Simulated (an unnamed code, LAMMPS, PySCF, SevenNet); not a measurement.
Ladder of methods for the cohesive energy of cubic BN

Reference value: 6.76 eV/atom (measured, static lattice: zero-point vibration energy added; as tabulated in Mejia-Rodriguez and Trickey (2018), arXiv:1807.09216).

```csv
level (code),value (eV/atom),cell (Å³/atom),error (eV/atom)
ExTeP BN.extep (LAMMPS),6.74,5.63,-0.02
SevenNet-l3i5,6.78,5.92,+0.02
PBE (PySCF),6.92 ± 0.05,5.96,+0.16
r²SCAN-D4 (unnamed code),6.91,5.85,+0.15
MP2 (PySCF),7.29 ± 0.1,5.81,+0.53
```

Leaving aside ExTeP BN.extep (such potentials are often fitted to it), SevenNet-l3i5 (doubt noted below): Once the reference is moved by up to 0.04 eV/atom (a margin picked here for doubts on the reference and the settings) and values within 0.03 eV/atom count as equal, the nearest can be r²SCAN-D4 (+0.15 eV/atom) or PBE (+0.16 eV/atom). Farthest off among them: MP2 (+0.53 eV/atom). None of these three (PBE, r²SCAN-D4, MP2) lands within 0.1 eV/atom.

A ± on a computed value is a rough bar: the spread of its extrapolation, a floor set from checks against published values, or a statistical error. SevenNet-l3i5: free atoms can lie outside what these potentials were trained on. Each level is taken at its own relaxed cell. The unnamed code's density-functional and Hartree–Fock values are scalar-relativistic unless marked +SOC, with PAW data made under PBE.

Empirical potentials (ExTeP BN.extep) are fitted to chosen data: where that held the value shown, agreement is built in, and what lay outside the fit can be far off. Machine-learned potentials (SevenNet-l3i5) are trained on DFT data: a solid inside that data is no test of them.

Differences are worked out from the printed values.

The unnamed code is a program for electronic structure.
